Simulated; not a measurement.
# Si₂H₃ (doublet): one geometry, many settings at twist about Si1–Si2 = 150.0°

Aim: run Si₂H₃ (doublet) at one geometry under a spread of methods and options, and see what each costs and gives.

The runs use an electronic-structure code, Gaussian basis; the settings change from run to run.

16 further runs of the same task are left out: 10 that didn't finish, 6 set aside as unsound or not needed.

## (1) The geometry

The geometry derives from a PBE0/def2-TZVP stationary point (not a proven minimum). One half is turned about the bond named; the halves are rigid.

5 atoms, charge 0, spin multiplicity 2.

Atoms are counted from 1 here; the program's logs count them from 0.

Bond lengths: Si1–Si2 2.282 Å, Si1–H3 1.492 Å, Si1–H4 1.491 Å, Si2–H5 1.528 Å. Angles: Si2–Si1–H3 129.4°, Si2–Si1–H4 123.7°, H3–Si1–H4 106.9°, Si1–Si2–H5 86.8°.

Coordinates:

```xyz
5
H3Si2
Si   -0.01299    0.07194    1.08761
Si   -0.01299   -0.02848   -1.19182
H    -0.01299    1.26505    1.98362
H    -0.01299   -1.13162    1.96760
H     0.74966   -1.34433   -1.04738
```

## (2) NEVPT2(3,6)/6-31G

in.yaml

```yaml
crystal:
  periodic: [false, false, false]
  atoms:
    - {symbol: Si, position_ang: [-0.012986, 0.071936, 1.087609]}
    - {symbol: Si, position_ang: [-0.012986, -0.028479, -1.191823]}
    - {symbol: H, position_ang: [-0.012986, 1.265050, 1.983617]}
    - {symbol: H, position_ang: [-0.012986, -1.131620, 1.967599]}
    - {symbol: H, position_ang: [0.749658, -1.344334, -1.047376]}
basis:
  gaussian: {orbitals: 6-31G}
magnetization: {spin_polarized: false, initial_magnetization: 1}
correlation: {method: sc_nevpt2, electrons: outside_noble_gas, active_space: {window: {electrons: 3, orbitals: 6}}}
scf: {lower_state_search: light}
output: {forces: true}
```

Run with:

```sh
dft run in.yaml --threads 1 --pin off --events-out ev --progress --plain --max-ram 2393MiB
```

Log:

```text
Functional definition: HF
  name "HF"
  cite "Fock, Z. Phys. 61, 126 (1930) doi:10.1007/BF01340294"
  parent pbe
  exchange = exact_x
  correlation = 0
376 factors; integrals over basis functions are off by at most 2.0e-4 eV
mean field evaluation 1: about -15766.0972 eV, gradient 7.9e0 eV
mean field evaluation 2: about -15766.0993 eV, gradient 7.9e0 eV
mean field evaluation 4: about -15766.5749 eV, gradient 9.4e-1 eV
mean field evaluation 8: about -15766.6160 eV, gradient 2.3e-1 eV
mean field evaluation 16: about -15766.3156 eV, gradient 2.9e0 eV
mean field -15766.61806266 eV, -579.4125268051 hartree, gradient 4.6e-6 eV, S^2 0.750000; 1 other end points of the search recorded, 0 dependent functions left out
reference -15766.61806266 eV, -579.4125268051 hartree; 16, 15 occupied and 16, 17 virtual orbitals, 376 factors
state -15767.23163537 eV, -579.4350751864 hartree
state -15767.23163537 eV, -579.4350751864 hartree; corrected -15769.37461357 eV, -579.5138281828 hartree
the calculation of the forces begins
Total energy: -15769.37461357 eV, -579.5138281828 hartree
Atom 0 at    -0.012986     0.071936     1.087609 Å, force     0.579696     0.137279     0.636889 eV/Å
Atom 1 at    -0.012986    -0.028479    -1.191823 Å, force    -0.202421     0.224026    -0.574692 eV/Å
Atom 2 at    -0.012986     1.265050     1.983617 Å, force    -0.305895     0.328156     0.042422 eV/Å
Atom 3 at    -0.012986    -1.131620     1.967599 Å, force    -0.173231    -0.321797     0.134775 eV/Å
Atom 4 at     0.749658    -1.344334    -1.047376 Å, force     0.101852    -0.367664    -0.239394 eV/Å
Dipole moment:     0.014520     0.001852     0.150050 e Å
```

Run time: 1.1 s. Hardware: 1 thread of Intel Xeon Platinum 8488C, shared host.

From the report: 90 determinants; active occupations 1.92, 0.99, 0.06, 0.02, 0.01, 0.00.

## (3) MP2 on ROHF/cc-pVDZ

in.yaml, as its differences from that of step 2:

```diff
@@ -9,6 +9,5 @@
 basis:
-  gaussian: {orbitals: 6-31G}
+  gaussian: {orbitals: cc-pVDZ}
 magnetization: {spin_polarized: false, initial_magnetization: 1}
-correlation: {method: sc_nevpt2, electrons: outside_noble_gas, active_space: {window: {electrons: 3, orbitals: 6}}}
-scf: {lower_state_search: light}
-output: {forces: true}
+correlation: {method: mp2, electrons: all}
+scf: {lower_state_search: full}
```

The command is unchanged.

Log:

```text
Functional definition: HF
  name "HF"
  cite "Fock, Z. Phys. 61, 126 (1930) doi:10.1007/BF01340294"
  parent pbe
  exchange = exact_x
  correlation = 0
497 factors; integrals over basis functions are off by at most 1.3e-3 eV
mean field evaluation 1: about -15768.5233 eV, gradient 9.7e0 eV
mean field evaluation 2: about -15768.5264 eV, gradient 9.7e0 eV
mean field evaluation 4: about -15769.2356 eV, gradient 9.2e-1 eV
mean field evaluation 8: about -15769.2623 eV, gradient 3.2e-2 eV
mean field evaluation 16: about -15768.8201 eV, gradient 5.4e0 eV
mean field evaluation 32: about -15769.2623 eV, gradient 7.2e-3 eV
mean field evaluation 64: about -15769.0665 eV, gradient 3.9e0 eV
mean field -15769.26232035 eV, -579.5097014829 hartree, gradient 2.6e-6 eV, S^2 0.750000; 6 other end points of the search recorded, 0 dependent functions left out
mean field evaluation 96: about -15769.4034 eV, gradient 2.4e-1 eV
reference -15769.26232035 eV, -579.5097014829 hartree; 16, 15 occupied and 35, 36 virtual orbitals, 497 factors
second order -5.10301301 eV of doubles, -0.04202037 eV of singles
Total energy: -15774.40735372 eV, -579.6987779720 hartree
```

It took 1.1 s on 1 thread of Intel Xeon Platinum 8488C, shared host.

## (4) CCSD(T) on UHF/STO-3G

in.yaml, as its differences from that of step 3:

```diff
@@ -9,5 +9,5 @@
 basis:
-  gaussian: {orbitals: cc-pVDZ}
-magnetization: {spin_polarized: false, initial_magnetization: 1}
-correlation: {method: mp2, electrons: all}
-scf: {lower_state_search: full}
+  gaussian: {orbitals: STO-3G}
+magnetization: {spin_polarized: true, initial_magnetization: 1}
+correlation: {method: ccsd_t, electrons: outside_noble_gas, diis_vectors: 2}
+output: {forces: true}
```

The command is unchanged.

Log, cut to the lines that bear on the results:

```text
Functional definition: HF
  name "HF"
  cite "Fock, Z. Phys. 61, 126 (1930) doi:10.1007/BF01340294"
  parent pbe
[...]
227 factors; integrals over basis functions are off by at most 3.2e-5 eV
[...]
mean field -15586.98228132 eV, -572.8110336023 hartree, gradient 2.5e-6 eV, S^2 0.885167; 7 other end points of the search recorded, 0 dependent functions left out
determinant -15586.98228132 eV, -572.8110336023 hartree, with singles and doubles -15589.59561463 eV, -572.9070718300 hartree
determinant -15585.83988889 eV, -572.7690514551 hartree, with singles and doubles -15588.18107851 eV, -572.8550885867 hartree
determinant -15585.68592166 eV, -572.7633932635 hartree, with singles and doubles -15589.08247103 eV, -572.8882141506 hartree
determinant -15584.94807242 eV, -572.7362778041 hartree, with singles and doubles -15587.62948377 eV, -572.8348178538 hartree
[...]
reference -15586.98228132 eV, -572.8110336023 hartree; 6, 5 occupied and 5, 6 virtual orbitals, 227 factors
second order -1.67090509 eV of doubles, -0.00000000 eV of singles
cycle   1  -2.61969111 eV  change    2.0e-6 eV  update   3.0e-6
[...]
cycle   4  -2.61968764 eV  change   -8.8e-8 eV  update   4.3e-7
perturbative correction -0.04051689 eV, -0.0014889683 hartree
[...]
Total energy: -15589.64248585 eV, -572.9087943157 hartree
Atom 0 at    -0.012986     0.071936     1.087609 Å, force     0.295605    -0.022742     0.240356 eV/Å
Atom 1 at    -0.012986    -0.028479    -1.191823 Å, force     0.458988    -0.457419     1.033427 eV/Å
Atom 2 at    -0.012986     1.265050     1.983617 Å, force    -0.258464    -0.623488    -0.588960 eV/Å
Atom 3 at    -0.012986    -1.131620     1.967599 Å, force     0.010947     0.644044    -0.441495 eV/Å
Atom 4 at     0.749658    -1.344334    -1.047376 Å, force    -0.507077     0.459605    -0.243328 eV/Å
Dipole moment:    -0.031700     0.047511    -0.065343 e Å
```

Wall time 0.66 s (1 thread of Intel Xeon Platinum 8488C, shared host).

From the report: ⟨S²⟩ of the determinant 0.885 (pure doublet: 0.75); correlation -2.6602 eV; T1 0.041; largest double amplitude 0.07.

## (5) BCCD on ROHF/def2-SVP

in.yaml, as its differences from that of step 4:

```diff
@@ -9,5 +9,4 @@
 basis:
-  gaussian: {orbitals: STO-3G}
-magnetization: {spin_polarized: true, initial_magnetization: 1}
-correlation: {method: ccsd_t, electrons: outside_noble_gas, diis_vectors: 2}
-output: {forces: true}
+  gaussian: {orbitals: def2-SVP}
+magnetization: {spin_polarized: false, initial_magnetization: 1}
+correlation: {method: bccd, electrons: outside_noble_gas}
```

Same command.

Log, cut to the lines that bear on the results:

```text
Functional definition: HF
  name "HF"
  cite "Fock, Z. Phys. 61, 126 (1930) doi:10.1007/BF01340294"
  parent pbe
[...]
489 factors; integrals over basis functions are off by at most 1.2e-3 eV
[...]
mean field -15764.18147780 eV, -579.3229839633 hartree, gradient 4.3e-6 eV, S^2 0.750000; 3 other end points of the search recorded, 0 dependent functions left out
determinant -15764.18147780 eV, -579.3229839633 hartree, with singles and doubles -15770.05275052 eV, -579.5387492560 hartree
determinant -15762.71539241 eV, -579.2691063187 hartree, with singles and doubles -15768.91227853 eV, -579.4968376834 hartree
determinant -15761.36202338 eV, -579.2193709243 hartree, with singles and doubles -15767.57346136 eV, -579.4476370598 hartree
10 core orbitals not correlated: weight in the atoms' cores, before any rotation towards them, 1.000 or more for the frozen orbitals, at most 0.000 for the correlated occupied ones
reference -15764.18147780 eV, -579.3229839633 hartree; 6, 5 occupied and 35, 36 virtual orbitals, 489 factors
second order -4.69164862 eV of doubles, -0.04120735 eV of singles
cycle   1  -5.87298144 eV  change   -1.7e-3 eV  update   9.0e-3
[...]
cycle  12  -5.86873438 eV  change   -9.6e-6 eV  update   1.3e-5
Total energy: -15770.05021218 eV, -579.5386559737 hartree
```

It took 2.4 s on 1 thread of Intel Xeon Platinum 8488C, shared host.

From the report: correlation -5.8687 eV; largest double amplitude 0.06.

## (6) CISD/def2-mTZVP

in.yaml, as its differences from that of step 5:

```diff
@@ -9,4 +9,4 @@
 basis:
-  gaussian: {orbitals: def2-SVP}
+  gaussian: {orbitals: def2-mTZVP}
 magnetization: {spin_polarized: false, initial_magnetization: 1}
-correlation: {method: bccd, electrons: outside_noble_gas}
+correlation: {active_space: {ras: {orbitals: [5, 1, 37], electrons: 11, max_holes: 2, max_particles: 2}, fixed_orbitals: true}}
```

Same command.

Log:

```text
Functional definition: HF
  name "HF"
  cite "Fock, Z. Phys. 61, 126 (1930) doi:10.1007/BF01340294"
  parent pbe
  exchange = exact_x
  correlation = 0
473 factors; integrals over basis functions are off by at most 9.7e-4 eV
mean field evaluation 1: about -15768.3491 eV, gradient 9.8e0 eV
mean field evaluation 2: about -15768.3505 eV, gradient 9.7e0 eV
mean field evaluation 4: about -15769.0803 eV, gradient 8.5e-1 eV
mean field evaluation 8: about -15769.1125 eV, gradient 5.5e-2 eV
mean field evaluation 16: about -15768.6752 eV, gradient 5.7e0 eV
mean field -15769.11243309 eV, -579.5041932278 hartree, gradient 1.7e-6 eV, S^2 0.750000; 1 other end points of the search recorded, 0 dependent functions left out
reference -15769.11243309 eV, -579.5041932278 hartree; 16, 15 occupied and 37, 38 virtual orbitals, 473 factors
state -15773.63146730 eV, -579.6702646717 hartree
Total energy: -15773.63146730 eV, -579.6702646717 hartree
```

Wall time 2.5 s (1 thread of Intel Xeon Platinum 8488C, shared host).

From the report: 89,953 determinants.

## (7) BCCD(T)/cc-pVDZ

in.yaml, as its differences from that of step 6:

```diff
@@ -9,4 +9,6 @@
 basis:
-  gaussian: {orbitals: def2-mTZVP}
-magnetization: {spin_polarized: false, initial_magnetization: 1}
-correlation: {active_space: {ras: {orbitals: [5, 1, 37], electrons: 11, max_holes: 2, max_particles: 2}, fixed_orbitals: true}}
+  gaussian: {orbitals: cc-pVDZ}
+magnetization: {spin_polarized: true, initial_magnetization: 1}
+hamiltonian: {xc: {name: B3LYP}}
+correlation: {method: bccd_t, electrons: outside_noble_gas}
+scf: {lower_state_search: off}
```

Same command.

Log, cut to the lines that bear on the results:

```text
Functional definition: B3LYP
  name "B3LYP"
  cite "Stephens, Devlin, Chabalowski & Frisch, J. Phys. Chem. 98, 11623 (1994) doi:10.1021/j100096a001"
  cite "Becke, Phys. Rev. A 38, 3098 (1988) doi:10.1103/PhysRevA.38.3098"
  cite "Lee, Yang & Parr, Phys. Rev. B 37, 785 (1988) doi:10.1103/PhysRevB.37.785"
  cite "Vosko, Wilk & Nusair, Can. J. Phys. 58, 1200 (1980) doi:10.1139/p80-159"
[...]
497 factors; integrals over basis functions are off by at most 1.3e-3 eV
[...]
mean field -15802.27318543 eV, -580.7228283989 hartree, gradient 5.5e-6 eV, S^2 0.765308; 0 other end points of the search recorded, 0 dependent functions left out
10 core orbitals not correlated: weight in the atoms' cores, before any rotation towards them, 1.000 or more for the frozen orbitals, at most 0.000 for the correlated occupied ones
reference -15768.96925448 eV, -579.4989315111 hartree; 6, 5 occupied and 35, 36 virtual orbitals, 497 factors
second order -5.00052706 eV of doubles, -0.20654180 eV of singles
cycle   1  -5.85894648 eV  change   -6.5e-1 eV  update   7.2e-2
[...]
cycle  16  -6.14432260 eV  change   -3.6e-6 eV  update   7.9e-6
perturbative correction -0.20749329 eV, -0.0076252378 hartree
Total energy: -15775.32107038 eV, -579.7323564397 hartree
Checks for a lower state left out: stability, starts, cluster_reference, orbital_swaps, neighbouring_geometries, increment
```

It took 2.1 s on 1 thread of Intel Xeon Platinum 8488C, shared host.

From the report: ⟨S²⟩ of the determinant 0.765 (pure doublet: 0.75); correlation -6.3518 eV; largest double amplitude 0.06.

## (8) CISD/cc-pVDZ

in.yaml, as its differences from that of step 7:

```diff
@@ -10,5 +10,5 @@
   gaussian: {orbitals: cc-pVDZ}
-magnetization: {spin_polarized: true, initial_magnetization: 1}
-hamiltonian: {xc: {name: B3LYP}}
-correlation: {method: bccd_t, electrons: outside_noble_gas}
+magnetization: {spin_polarized: false, initial_magnetization: 1}
+correlation: {active_space: {ras: {orbitals: [5, 1, 35], electrons: 11, max_holes: 2, max_particles: 2}, fixed_orbitals: true}}
 scf: {lower_state_search: off}
+output: {forces: true}
```

Launched as before.

Log, cut to the lines that bear on the results:

```text
Functional definition: HF
  name "HF"
  cite "Fock, Z. Phys. 61, 126 (1930) doi:10.1007/BF01340294"
  parent pbe
[...]
497 factors; integrals over basis functions are off by at most 1.3e-3 eV
[...]
mean field -15769.26232035 eV, -579.5097014829 hartree, gradient 2.6e-6 eV, S^2 0.750000; 0 other end points of the search recorded, 0 dependent functions left out
reference -15769.26232035 eV, -579.5097014829 hartree; 16, 15 occupied and 35, 36 virtual orbitals, 497 factors
state -15774.66542581 eV, -579.7082619461 hartree
[...]
Total energy: -15774.66542581 eV, -579.7082619461 hartree
Atom 0 at    -0.012986     0.071936     1.087609 Å, force     0.198805    -0.121270     0.366299 eV/Å
Atom 1 at    -0.012986    -0.028479    -1.191823 Å, force     0.117326     0.217362    -0.326828 eV/Å
Atom 2 at    -0.012986     1.265050     1.983617 Å, force    -0.213767     0.052945    -0.102149 eV/Å
Atom 3 at    -0.012986    -1.131620     1.967599 Å, force     0.081721    -0.012049     0.054865 eV/Å
Atom 4 at     0.749658    -1.344334    -1.047376 Å, force    -0.184085    -0.136988     0.007813 eV/Å
Dipole moment:    -0.001925    -0.000547     0.215340 e Å
Checks for a lower state left out: starts, cluster_reference, orbital_swaps, neighbouring_geometries, increment
```

Run time: 4.4 s. Hardware: 1 thread of Intel Xeon Platinum 8488C, shared host.

From the report: 80,541 determinants.

## (9) BCCD(T) on ROHF/def2-SVP

in.yaml, as its differences from that of step 8:

```diff
@@ -9,6 +9,5 @@
 basis:
-  gaussian: {orbitals: cc-pVDZ}
+  gaussian: {orbitals: def2-SVP, point_charges: [{charge: -1.00, position_ang: [4.943, 0.710, 0.949]}]}
 magnetization: {spin_polarized: false, initial_magnetization: 1}
-correlation: {active_space: {ras: {orbitals: [5, 1, 35], electrons: 11, max_holes: 2, max_particles: 2}, fixed_orbitals: true}}
-scf: {lower_state_search: off}
+correlation: {method: bccd_t, electrons: valence}
 output: {forces: true}
```

The command is unchanged.

Log, cut to the lines that bear on the results:

```text
Functional definition: HF
  name "HF"
  cite "Fock, Z. Phys. 61, 126 (1930) doi:10.1007/BF01340294"
  parent pbe
[...]
489 factors; integrals over basis functions are off by at most 1.2e-3 eV
[...]
mean field -15764.33331999 eV, -579.3285640608 hartree, gradient 1.8e-6 eV, S^2 0.750000; 3 other end points of the search recorded, 0 dependent functions left out
[...]
determinant -15764.33331999 eV, -579.3285640608 hartree, with singles and doubles -15770.18770032 eV, -579.5437085695 hartree
determinant -15762.70899019 eV, -579.2688710415 hartree, with singles and doubles -15768.90910358 eV, -579.4967210063 hartree
determinant -15761.60175363 eV, -579.2281808484 hartree, with singles and doubles -15767.75570554 eV, -579.4543344100 hartree
10 core orbitals not correlated: weight in the atoms' cores, before any rotation towards them, 1.000 or more for the frozen orbitals, at most 0.000 for the correlated occupied ones
reference -15764.33331999 eV, -579.3285640608 hartree; 6, 5 occupied and 35, 36 virtual orbitals, 489 factors
second order -4.68772005 eV of doubles, -0.03982182 eV of singles
cycle   1  -5.85400094 eV  change    3.8e-4 eV  update   7.7e-3
[...]
cycle  16  -5.85020848 eV  change   -2.9e-7 eV  update   7.0e-7
perturbative correction -0.20476745 eV, -0.0075250650 hartree
[...]
Total energy: -15770.38829592 eV, -579.5510803220 hartree
Atom 0 at    -0.012986     0.071936     1.087609 Å, force     0.433025    -0.078252     0.131462 eV/Å
Atom 1 at    -0.012986    -0.028479    -1.191823 Å, force     0.104665     0.114227    -0.032646 eV/Å
Atom 2 at    -0.012986     1.265050     1.983617 Å, force    -0.241554    -0.008505    -0.135137 eV/Å
Atom 3 at    -0.012986    -1.131620     1.967599 Å, force     0.009491     0.009182     0.020788 eV/Å
Atom 4 at     0.749658    -1.344334    -1.047376 Å, force    -0.222826    -0.032018     0.008688 eV/Å
Dipole moment:     0.190517     0.028951     0.292426 e Å
```

Wall time 6 s (1 thread of Intel Xeon Platinum 8488C, shared host).

From the report: correlation -6.0550 eV; largest double amplitude 0.06.

## (10) MP2 on UHF/def2-mTZVP

in.yaml, as its differences from that of step 9:

```diff
@@ -9,5 +9,5 @@
 basis:
-  gaussian: {orbitals: def2-SVP, point_charges: [{charge: -1.00, position_ang: [4.943, 0.710, 0.949]}]}
-magnetization: {spin_polarized: false, initial_magnetization: 1}
-correlation: {method: bccd_t, electrons: valence}
-output: {forces: true}
+  gaussian: {orbitals: def2-mTZVP}
+magnetization: {spin_polarized: true, initial_magnetization: 1}
+correlation: {method: mp2, electrons: outside_noble_gas}
+scf: {lower_state_search: off}
```

The command is unchanged.

Log, cut to the lines that bear on the results:

```text
Functional definition: HF
  name "HF"
  cite "Fock, Z. Phys. 61, 126 (1930) doi:10.1007/BF01340294"
  parent pbe
[...]
473 factors; integrals over basis functions are off by at most 9.7e-4 eV
[...]
mean field -15769.25714978 eV, -579.5095114680 hartree, gradient 2.1e-6 eV, S^2 0.933443; 0 other end points of the search recorded, 0 dependent functions left out
10 core orbitals not correlated: weight in the atoms' cores, before any rotation towards them, 1.000 or more for the frozen orbitals, at most 0.000 for the correlated occupied ones
reference -15769.25714978 eV, -579.5095114680 hartree; 6, 5 occupied and 37, 38 virtual orbitals, 473 factors
second order -3.68433009 eV of doubles, -0.00000000 eV of singles
Total energy: -15772.94147987 eV, -579.6449081016 hartree
Checks for a lower state left out: stability, starts, cluster_reference, orbital_swaps, neighbouring_geometries, increment
```

It took 0.3 s on 1 thread of Intel Xeon Platinum 8488C, shared host.

From the report: ⟨S²⟩ of the determinant 0.933 (pure doublet: 0.75).

## (11) The runs in one table

Where basis and cores are those of an earlier UCCSDT(Q)/cc-pVDZ run (-15775.4717 eV), and the state is the same kind, the miss against it is given.

```csv
level,correlated,functions,energy (eV),from UCCSDT(Q) (meV),time
"NEVPT2(3,6)/6-31G",outside noble gas,32,-15769.3746,,1.1 s
MP2 on ROHF/cc-pVDZ,all,51,-15774.4074,,1.1 s
CCSD(T) on UHF/STO-3G,outside noble gas,21,-15589.6425,,0.66 s
BCCD on ROHF/def2-SVP,outside noble gas,51,-15770.0502,,2.4 s
CISD/def2-mTZVP,outside noble gas,53,-15773.6315,,2.5 s
BCCD(T)/cc-pVDZ (on B3LYP orbitals),outside noble gas,51,-15775.3211,150.6,2.1 s
CISD/cc-pVDZ,outside noble gas,51,-15774.6654,806.3,4.4 s
BCCD(T) on ROHF/def2-SVP (beside a point charge),valence,51,-15770.3883,,6 s
MP2 on UHF/def2-mTZVP,outside noble gas,53,-15772.9415,,0.3 s
```

## (12) Summary of results

| quantity | value |
| --- | --- |
| runs | 9 |
| quickest | MP2 on UHF/def2-mTZVP, 0.3 s |
| slowest | BCCD(T) on ROHF/def2-SVP (beside a point charge), 6 s |

**Reading.** Total energies in different bases, with other cores or another treatment of relativity can't be set against each other. BCCD(T) on ROHF/def2-SVP (beside a point charge) took 20 times as long as MP2 on UHF/def2-mTZVP; the jobs differ in more than the method. Among the correlated runs with a miss given, it spans +151 to +806 meV. Cores frozen from Kohn-Sham orbitals shift the total energy.
